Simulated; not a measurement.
# CH₃B+ (quartet): correlated methods under varied settings

Aim: run CH₃B+ (quartet) at one geometry under a spread of methods and options, and see what each costs and gives.

Program: an electronic-structure code, Gaussian basis. Level of theory: the settings change from run to run. These are calculated values, not measurements.

20 further runs of the same task are left out: 7 that didn't finish, 13 set aside as unsound or not needed.

### Step 1. The system

The geometry is a PBE0/def2-TZVP stationary point (not a proven minimum) of the parent state, kept for this charge and spin.

5 atoms, charge 1, spin multiplicity 4.

Atoms are counted from 1 here; the program's logs count them from 0.

Bond lengths: B1–C2 1.496 Å, B1–H3 1.202 Å, B1–H4 1.196 Å, C2–H5 1.082 Å. Angles: C2–B1–H3 119.8°, C2–B1–H4 120.9°, H3–B1–H4 119.3°, B1–C2–H5 144.8°.

### Step 2. HF/6-31G*

The input, in.yaml:

```yaml
crystal:
  periodic: [false, false, false]
  atoms:
    - {symbol: B, position_ang: [0.000000, 0.050359, 0.739783]}
    - {symbol: C, position_ang: [0.000000, -0.101482, -0.748988]}
    - {symbol: H, position_ang: [0.000000, 1.148901, 1.227395]}
    - {symbol: H, position_ang: [0.000000, -0.908685, 1.455152]}
    - {symbol: H, position_ang: [0.000000, 0.428910, -1.692336]}
basis:
  gaussian: {orbitals: "6-31G*"}
total_charge: 1
magnetization: {spin_polarized: false, initial_magnetization: 3}
hamiltonian: {xc: hf}
output: {orbitals: {seedname: orbitals}}
```

Run with:

```bash
dft run in.yaml --threads 1 --pin off --events-out ev --progress --plain --max-ram 2393MiB
```

Output:

```text
Functional definition: HF
  name "HF"
  cite "Fock, Z. Phys. 61, 126 (1930) doi:10.1007/BF01340294"
  parent pbe
  exchange = exact_x
  correlation = 0
380 factors; integrals over basis functions are off by at most 1.3e-3 eV
mean field evaluation 1: about -1732.9526 eV, gradient 1.8e1 eV
mean field evaluation 2: about -1732.9590 eV, gradient 1.8e1 eV
mean field evaluation 4: about -1734.4183 eV, gradient 2.9e0 eV
mean field evaluation 8: about -1734.4979 eV, gradient 2.1e-1 eV
mean field evaluation 16: about -1656.4622 eV, gradient 8.8e1 eV
mean field evaluation 32: about -1734.4142 eV, gradient 1.7e-1 eV
mean field evaluation 64: about -1733.5155 eV, gradient 4.7e0 eV
mean field -1734.50139157 eV, -63.7417504529 hartree, gradient 2.0e-5 eV, S^2 3.750000; 2 other end points of the search recorded, 0 dependent functions left out
reference -1734.50139157 eV, -63.7417504529 hartree; 8, 5 occupied and 28, 31 virtual orbitals, 380 factors
Total energy: -1734.50139157 eV, -63.7417504529 hartree
```

Run time: 0.3 s. Hardware: 1 thread of Arm Neoverse V1, shared host.

### Step 3. HF/cc-pVDZ

in.yaml, as its differences from that of step 2:

```diff
@@ -9,6 +9,6 @@
 basis:
-  gaussian: {orbitals: "6-31G*"}
+  gaussian: {orbitals: cc-pVDZ}
 total_charge: 1
-magnetization: {spin_polarized: false, initial_magnetization: 3}
+magnetization: {spin_polarized: true, initial_magnetization: 3}
 hamiltonian: {xc: hf}
-output: {orbitals: {seedname: orbitals}}
+output: {forces: true, orbitals: {seedname: orbitals}}
```

Same command.

Output, cut to the lines that bear on the results:

```text
Functional definition: HF
  name "HF"
  cite "Fock, Z. Phys. 61, 126 (1930) doi:10.1007/BF01340294"
  parent pbe
[...]
394 factors; integrals over basis functions are off by at most 7.8e-4 eV
[...]
mean field -1734.93701005 eV, -63.7577591369 hartree, gradient 1.5e-5 eV, S^2 3.784630; 2 other end points of the search recorded, 0 dependent functions left out
[...]
reference -1734.93701005 eV, -63.7577591369 hartree; 8, 5 occupied and 35, 38 virtual orbitals, 394 factors
Total energy: -1734.93701005 eV, -63.7577591369 hartree
Atom 0 at     0.000000     0.050359     0.739783 Å, force     0.000000     2.309142    -5.787753 eV/Å
Atom 1 at     0.000000    -0.101482    -0.748988 Å, force    -0.000000    -1.131765     0.221412 eV/Å
Atom 2 at     0.000000     1.148901     1.227395 Å, force    -0.000000     0.465902     2.537707 eV/Å
Atom 3 at     0.000000    -0.908685     1.455152 Å, force    -0.000000    -1.883044     2.929694 eV/Å
Atom 4 at     0.000000     0.428910    -1.692336 Å, force    -0.000000     0.239766     0.098940 eV/Å
Dipole moment:     0.000000     0.013677     0.490735 e Å
```

It took 0.48 s on 1 thread of Arm Neoverse V1, shared host.

From the report: ⟨S²⟩ of the determinant 3.785 (pure quartet: 3.75).

### Step 4. CCSD(T) on UHF/def2-SVP

in.yaml, as its differences from that of step 3:

```diff
@@ -9,6 +9,6 @@
 basis:
-  gaussian: {orbitals: cc-pVDZ}
+  gaussian: {orbitals: def2-SVP}
 total_charge: 1
 magnetization: {spin_polarized: true, initial_magnetization: 3}
-hamiltonian: {xc: hf}
-output: {forces: true, orbitals: {seedname: orbitals}}
+correlation: {method: ccsd_t, electrons: all}
+scf: {lower_state_search: light}
```

Same command.

Output, cut to the lines that bear on the results:

```text
Functional definition: HF
  name "HF"
  cite "Fock, Z. Phys. 61, 126 (1930) doi:10.1007/BF01340294"
  parent pbe
[...]
447 factors; integrals over basis functions are off by at most 1.2e-3 eV
[...]
mean field -1733.42021566 eV, -63.7020179711 hartree, gradient 2.6e-6 eV, S^2 3.784334; 6 other end points of the search recorded, 0 dependent functions left out
determinant -1733.42021566 eV, -63.7020179711 hartree, with singles and doubles -1738.40774251 eV, -63.8853062020 hartree
determinant -1732.60139582 eV, -63.6719268970 hartree, with singles and doubles -1737.68838322 eV, -63.8588702357 hartree
reference -1733.42021566 eV, -63.7020179711 hartree; 8, 5 occupied and 35, 38 virtual orbitals, 447 factors
second order -4.07892332 eV of doubles, -0.00000000 eV of singles
cycle   1  -4.98751063 eV  change    1.6e-5 eV  update   1.4e-3
[...]
cycle  11  -4.98800736 eV  change   -5.3e-6 eV  update   3.1e-6
perturbative correction -0.12740553 eV, -0.0046820669 hartree
Total energy: -1738.53562855 eV, -63.8900059275 hartree
```

It took 2.3 s on 1 thread of Arm Neoverse V1, shared host.

From the report: ⟨S²⟩ of the determinant 3.784 (pure quartet: 3.75); correlation -5.1154 eV; T1 0.019; largest double amplitude 0.03.

### Step 5. CCSD(T) on UHF/6-31G

in.yaml, as its differences from that of step 4:

```diff
@@ -9,6 +9,5 @@
 basis:
-  gaussian: {orbitals: def2-SVP}
+  gaussian: {orbitals: 6-31G}
 total_charge: 1
 magnetization: {spin_polarized: true, initial_magnetization: 3}
-correlation: {method: ccsd_t, electrons: all}
-scf: {lower_state_search: light}
+correlation: {method: ccsd_t, electrons: valence}
```

Launched as before.

Output, cut to the lines that bear on the results:

```text
Functional definition: HF
  name "HF"
  cite "Fock, Z. Phys. 61, 126 (1930) doi:10.1007/BF01340294"
  parent pbe
[...]
349 factors; integrals over basis functions are off by at most 2.7e-4 eV
[...]
mean field -1734.06146330 eV, -63.7255833872 hartree, gradient 7.1e-6 eV, S^2 3.778961; 6 other end points of the search recorded, 0 dependent functions left out
determinant -1734.06146330 eV, -63.7255833872 hartree, with singles and doubles -1737.23295193 eV, -63.8421334446 hartree
determinant -1733.28486111 eV, -63.6970437831 hartree, with singles and doubles -1736.51765966 eV, -63.8158469385 hartree
2 core orbitals not correlated: weight in the atoms' cores, before any rotation towards them, 1.000 or more for the frozen orbitals, at most 0.000 for the correlated occupied ones
reference -1734.06146330 eV, -63.7255833872 hartree; 6, 3 occupied and 16, 19 virtual orbitals, 349 factors
second order -2.42182521 eV of doubles, -0.00000000 eV of singles
cycle   1  -3.17114196 eV  change    3.5e-4 eV  update   1.6e-3
[...]
cycle   9  -3.17127633 eV  change    2.1e-6 eV  update   9.7e-6
perturbative correction -0.06301395 eV, -0.0023157199 hartree
Total energy: -1737.29575358 eV, -63.8444413626 hartree
```

Run time: 0.6 s. Hardware: 1 thread of Arm Neoverse V1, shared host.

From the report: ⟨S²⟩ of the determinant 3.779 (pure quartet: 3.75); correlation -3.2343 eV; T1 0.023; largest double amplitude 0.04.

### Step 6. MP2 on UHF/cc-pVDZ

in.yaml, as its differences from that of step 5:

```diff
@@ -9,5 +9,7 @@
 basis:
-  gaussian: {orbitals: 6-31G}
+  gaussian: {orbitals: cc-pVDZ}
 total_charge: 1
 magnetization: {spin_polarized: true, initial_magnetization: 3}
-correlation: {method: ccsd_t, electrons: valence}
+correlation: {method: mp2, electrons: all}
+accuracy: high
+scf: {lower_state_search: off}
```

Launched as before.

Output, cut to the lines that bear on the results:

```text
Functional definition: HF
  name "HF"
  cite "Fock, Z. Phys. 61, 126 (1930) doi:10.1007/BF01340294"
  parent pbe
[...]
937 factors; integrals over basis functions are off by at most 3.3e-9 eV
[...]
mean field -1734.93702811 eV, -63.7577598005 hartree, gradient 1.7e-8 eV, S^2 3.784630; 0 other end points of the search recorded, 0 dependent functions left out
reference -1734.93702811 eV, -63.7577598005 hartree; 8, 5 occupied and 35, 38 virtual orbitals, 937 factors
second order -4.02872288 eV of doubles, -0.00000000 eV of singles
Total energy: -1738.96575099 eV, -63.9058126357 hartree
Checks for a lower state left out: stability, starts, cluster_reference, orbital_swaps, neighbouring_geometries, increment
```

Run time: 0.39 s. Hardware: 1 thread of Arm Neoverse V1, shared host.

From the report: ⟨S²⟩ of the determinant 3.785 (pure quartet: 3.75).

### Step 7. CASSCF(3,4)/cc-pVDZ

in.yaml, as its differences from that of step 6:

```diff
@@ -11,5 +11,3 @@
 total_charge: 1
-magnetization: {spin_polarized: true, initial_magnetization: 3}
-correlation: {method: mp2, electrons: all}
-accuracy: high
-scf: {lower_state_search: off}
+magnetization: {spin_polarized: false, initial_magnetization: 3}
+correlation: {active_space: {window: {electrons: 3, orbitals: 4}}}
```

Same command.

Output:

```text
Functional definition: HF
  name "HF"
  cite "Fock, Z. Phys. 61, 126 (1930) doi:10.1007/BF01340294"
  parent pbe
  exchange = exact_x
  correlation = 0
394 factors; integrals over basis functions are off by at most 7.8e-4 eV
mean field evaluation 1: about -1733.0633 eV, gradient 1.8e1 eV
mean field evaluation 2: about -1733.0643 eV, gradient 1.8e1 eV
mean field evaluation 4: about -1734.5907 eV, gradient 2.9e0 eV
mean field evaluation 8: about -1734.6767 eV, gradient 2.1e-1 eV
mean field evaluation 16: about -1734.0348 eV, gradient 3.8e0 eV
mean field evaluation 32: about -1734.3573 eV, gradient 4.7e0 eV
mean field -1734.67977308 eV, -63.7483058526 hartree, gradient 1.2e-6 eV, S^2 3.750000; 5 other end points of the search recorded, 0 dependent functions left out
reference -1734.67977308 eV, -63.7483058526 hartree; 8, 5 occupied and 35, 38 virtual orbitals, 394 factors
state -1734.67977308 eV, -63.7483058526 hartree
Total energy: -1734.67977308 eV, -63.7483058526 hartree
```

Wall time 0.9 s (1 thread of Arm Neoverse V1, shared host).

From the report: 4 determinants; active occupations 1.00, 1.00, 1.00, 0.00. With so small a space the active step adds no correlation: the energy is the mean field's.

### Step 8. CASCI(3,4)/6-31G

in.yaml, as its differences from that of step 7:

```diff
@@ -9,5 +9,5 @@
 basis:
-  gaussian: {orbitals: cc-pVDZ}
+  gaussian: {orbitals: 6-31G}
 total_charge: 1
 magnetization: {spin_polarized: false, initial_magnetization: 3}
-correlation: {active_space: {window: {electrons: 3, orbitals: 4}}}
+correlation: {active_space: {window: {electrons: 3, orbitals: 4}, fixed_orbitals: true}}
```

The command is unchanged.

Output:

```text
Functional definition: HF
  name "HF"
  cite "Fock, Z. Phys. 61, 126 (1930) doi:10.1007/BF01340294"
  parent pbe
  exchange = exact_x
  correlation = 0
349 factors; integrals over basis functions are off by at most 2.7e-4 eV
mean field evaluation 1: about -1732.3775 eV, gradient 1.7e1 eV
mean field evaluation 2: about -1732.3794 eV, gradient 1.7e1 eV
mean field evaluation 4: about -1733.7853 eV, gradient 2.7e0 eV
mean field evaluation 8: about -1733.8494 eV, gradient 1.6e-1 eV
mean field evaluation 16: about -1733.0150 eV, gradient 1.9e0 eV
mean field evaluation 32: about -1733.8233 eV, gradient 1.9e0 eV
mean field -1733.85158356 eV, -63.7178704489 hartree, gradient 1.3e-6 eV, S^2 3.750000; 4 other end points of the search recorded, 0 dependent functions left out
reference -1733.85158356 eV, -63.7178704489 hartree; 8, 5 occupied and 16, 19 virtual orbitals, 349 factors
state -1733.85158356 eV, -63.7178704489 hartree
Total energy: -1733.85158356 eV, -63.7178704489 hartree
```

Run time: 0.24 s. Hardware: 1 thread of Arm Neoverse V1, shared host.

From the report: 2 determinants; active occupations 1.00, 1.00, 1.00, 0.00. With so small a space the active step adds no correlation: the energy is the mean field's.

### Step 9. MP2 on ROHF/cc-pVDZ

in.yaml, as its differences from that of step 8:

```diff
@@ -9,5 +9,7 @@
 basis:
-  gaussian: {orbitals: 6-31G}
+  gaussian: {orbitals: cc-pVDZ}
 total_charge: 1
 magnetization: {spin_polarized: false, initial_magnetization: 3}
-correlation: {active_space: {window: {electrons: 3, orbitals: 4}, fixed_orbitals: true}}
+correlation: {method: mp2, electrons: all}
+scf: {lower_state_search: off}
+output: {forces: true}
```

Launched as before.

Output, cut to the lines that bear on the results:

```text
Functional definition: HF
  name "HF"
  cite "Fock, Z. Phys. 61, 126 (1930) doi:10.1007/BF01340294"
  parent pbe
[...]
394 factors; integrals over basis functions are off by at most 7.8e-4 eV
[...]
mean field -1734.67977308 eV, -63.7483058526 hartree, gradient 1.2e-6 eV, S^2 3.750000; 0 other end points of the search recorded, 0 dependent functions left out
reference -1734.67977308 eV, -63.7483058526 hartree; 8, 5 occupied and 35, 38 virtual orbitals, 394 factors
second order -4.14044062 eV of doubles, -0.12455240 eV of singles
[...]
Total energy: -1738.94476610 eV, -63.9050414552 hartree
Atom 0 at     0.000000     0.050359     0.739783 Å, force    -0.000000     3.114905    -4.901408 eV/Å
Atom 1 at     0.000000    -0.101482    -0.748988 Å, force     0.000000    -1.778580     0.114251 eV/Å
Atom 2 at     0.000000     1.148901     1.227395 Å, force    -0.000000     0.219906     2.357402 eV/Å
Atom 3 at     0.000000    -0.908685     1.455152 Å, force     0.000000    -2.120813     2.711813 eV/Å
Atom 4 at     0.000000     0.428910    -1.692336 Å, force    -0.000000     0.564582    -0.282058 eV/Å
Dipole moment:    -0.000000    -0.024671     0.407337 e Å
Checks for a lower state left out: starts, cluster_reference, orbital_swaps, neighbouring_geometries, increment
```

Run time: 0.42 s. Hardware: 1 thread of Arm Neoverse V1, shared host.

### Step 10. NEVPT2(7,5)/cc-pVDZ

in.yaml, as its differences from that of step 9:

```diff
@@ -9,7 +9,5 @@
 basis:
-  gaussian: {orbitals: cc-pVDZ}
+  gaussian: {orbitals: cc-pVDZ, point_charges: [{charge: 1.00, position_ang: [4.027, 0.307, 0.363]}]}
 total_charge: 1
 magnetization: {spin_polarized: false, initial_magnetization: 3}
-correlation: {method: mp2, electrons: all}
-scf: {lower_state_search: off}
-output: {forces: true}
+correlation: {method: sc_nevpt2, electrons: valence, active_space: {window: {electrons: 7, orbitals: 5}, states: [{multiplicity: 4, weights: [1, 0.5]}]}}
```

Same command.

Output, cut to the lines that bear on the results:

```text
Functional definition: HF
  name "HF"
  cite "Fock, Z. Phys. 61, 126 (1930) doi:10.1007/BF01340294"
  parent pbe
[...]
793 factors; integrals over basis functions are off by at most 1.3e-7 eV
[...]
mean field -1731.35802928 eV, -63.6262340193 hartree, gradient 1.8e-6 eV, S^2 3.750000; 4 other end points of the search recorded, 0 dependent functions left out
reference -1731.35802928 eV, -63.6262340193 hartree; 8, 5 occupied and 35, 38 virtual orbitals, 793 factors
state -1731.21638339 eV, -63.6210286291 hartree
state -1730.14495193 eV, -63.5816542491 hartree
state -1731.21638339 eV, -63.6210286291 hartree; corrected -1735.28044548 eV, -63.7703801561 hartree
state -1730.14495193 eV, -63.5816542491 hartree; corrected -1734.52884760 eV, -63.7427594436 hartree
Total energy: -1735.02991286 eV, -63.7611732519 hartree
```

It took 0.81 s on 1 thread of Arm Neoverse V1, shared host.

From the report: 10 determinants; active occupations (of the averaged states) 2.00, 1.67, 1.33, 1.00, 1.00.

### Step 11. All runs side by side

Where basis and cores are those of an earlier UCCSDT(Q)/cc-pVDZ run (-1739.9663 eV), and the state is the same kind, the miss against it is given.

| level | correlated | functions | energy (eV) | from UCCSDT(Q) (meV) | time |
| --- | --- | --- | --- | --- | --- |
| HF/6-31G* |  | 36 | -1734.5014 |  | 0.3 s |
| HF/cc-pVDZ |  | 43 | -1734.9370 | 5029.3 | 0.48 s |
| CCSD(T) on UHF/def2-SVP | all | 43 | -1738.5356 |  | 2.3 s |
| CCSD(T) on UHF/6-31G | valence | 24 | -1737.2958 |  | 0.6 s |
| MP2 on UHF/cc-pVDZ | all | 43 | -1738.9658 |  | 0.39 s |
| CASSCF(3,4)/cc-pVDZ |  | 43 | -1734.6798 | 5286.5 | 0.9 s |
| CASCI(3,4)/6-31G |  | 24 | -1733.8516 |  | 0.24 s |
| MP2 on ROHF/cc-pVDZ | all | 43 | -1738.9448 |  | 0.42 s |
| NEVPT2(7,5)/cc-pVDZ (mean of several states, beside a point charge) | valence | 43 | -1735.0299 |  | 0.81 s |

### Step 12. What came out

```
quantity                           value
    runs                               9
quickest        CASCI(3,4)/6-31G, 0.24 s
 slowest  CCSD(T) on UHF/def2-SVP, 2.3 s
```

What this shows: Total energies in different bases, with other cores or another treatment of relativity can't be set against each other. CCSD(T) on UHF/def2-SVP took 10 times as long as CASCI(3,4)/6-31G; the jobs differ in more than the method. Hartree-Fock, CASSCF and CASCI lack dynamic correlation by design.
